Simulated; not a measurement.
With the unnamed program at the r²SCAN level (PAW), AlNi in the CsCl type structure (Pm-3m) relaxes to a = 2.863 Å. Its formation energy from the elements is -0.68 eV/atom, with no fitted shifts.

Electronic character: metallic (no gap). The magnetic state found is non-magnetic (starting moments vanished).

The bulk modulus is 176 GPa. The relaxed-ion elastic constants in GPa are C11 = 231, C12 = 149, C44 = 135. The elastic constants imply a Debye temperature near 544 K. Bader charges are Ni -1.88, Al +1.88 e.

Measured, for comparison: a (Å) 2.882 [static lattice; 0 K; as given in H. Levämäki, M. P. J. Punkkinen, K. Kokko et al., Physical Review B (2014), arXiv:1402.3671] against 2.863; B₀ (GPa) 156 [room temperature; as given in arXiv:1910.09660] against 176; ΔH_f (eV/atom) -0.64 [room temperature; 298 K; as given in Amanda Wang, Ryan Kingsbury, Matthew McDermott et al., Scientific Reports (2021), doi:10.1038/s41598-021-94550-5] against -0.68. The calculation is for a static lattice.

Symmetry was held in the r²SCAN relaxation. The workflow began spin-polarised and lost its moments. The cell computed holds one magnetic atom, so no antiferromagnetic order was within reach. As this level gives no gap, shear constants depend on the k-mesh and smearing (Fermi–Dirac, 0.1 eV here). The references are the lowest solids computed at this level, not always the standard phases.

Potentials: the later of the program's two PAW sets.
